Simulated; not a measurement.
Species: C$_{4}$H$_{5}$N, charge 0, singlet. C4H5N (1H-pyrrole, SMILES c1ccc[nH]1).
B3LYP-D3(BJ)/def2-TZVP minimum from the program:
```xyz
10

H      0.0211    -0.0014     2.1219
N      0.0111    -0.0008     1.1183
C      0.0095     1.1219     0.3315
C     -0.0029    -1.1224     0.3301
C     -0.0058     0.7114    -0.9796
C     -0.0137    -0.7101    -0.9804
H      0.0192     2.1075     0.7635
H     -0.0040    -2.1085     0.7609
H     -0.0109     1.3576    -1.8413
H     -0.0258    -1.3551    -1.8429
```

Total energies in hartree. Radicals and triplets start from unrestricted determinants; spin-orbit coupling is neglected. Correlated methods leave the cores frozen. No relativity. For partners of very few electrons the exact lower level stands in for a higher one.

```csv
species,HF/cc-pVTZ,CCSD(T)/cc-pVTZ,HF/cc-pVQZ,CCSD(T)/cc-pVQZ,CCSD(T)/cc-pVDZ,CCSDT(Q)/cc-pVDZ
"1: C4H5N (1H-pyrrole, SMILES c1cc[nH]c1)",-208.88404,-209.79282,-208.89819,-209.85497,-209.58365,-209.58635
2: H (doublet),-0.49981,-0.49981,-0.49995,-0.49995,-0.49928,-0.49928
3: N (quartet),-54.40069,-54.51471,-54.40372,-54.52482,-54.47850,-54.47866
4: C (triplet),-37.69157,-37.78076,-37.69331,-37.78654,-37.76038,-37.76071
```

### Question
Work out the enthalpy of formation at 298 K (by atomisation, with harmonic B3LYP-D3(BJ) thermal terms and the atoms' measured values of the G2/97 table; no spin-orbit terms) in kcal/mol: take Hartree-Fock from cc-pVQZ, extrapolate the CCSD(T) correlation energy as X^-3 (X = 3, 4), and add CCSDT(Q) - CCSD(T) in cc-pVDZ. The further terms named in the bracket sum to +1.75013 hartree. 1 hartree = 627.51 kcal/mol.

### Answer

Species 1: correlation (64·(-0.95678) - 27·(-0.90878))/37 = -0.99181; step -0.00270; E1 = -208.89819 + (-0.99181) + (-0.00270) = -209.89270
Species 2: correlation (64·(0.00000) - 27·(0.00000))/37 = 0.00000; step +0.00000; E2 = -0.49995 + (0.00000) + (+0.00000) = -0.49995
Species 3: correlation (64·(-0.12110) - 27·(-0.11402))/37 = -0.12627; step -0.00016; E3 = -54.40372 + (-0.12627) + (-0.00016) = -54.53015
Species 4: correlation (64·(-0.09323) - 27·(-0.08919))/37 = -0.09618; step -0.00033; E4 = -37.69331 + (-0.09618) + (-0.00033) = -37.78982
+1·E1 -5·E2 -1·E3 -4·E4 +1.75013 = 0.04661 hartree = 29.2 kcal/mol. Measured: 25.9 kcal/mol, 108.4 kJ/mol (G2/97 table in ASE (Curtiss et al.)); atomic spin-orbit terms, which the calculations lack, would raise the computed values. The composite differs from it by +3.3 kcal/mol; core, relativistic and spin-orbit terms are not in it. Core-valence correlation, left out by the frozen cores, strengthens the bonds and would lower the computed value.
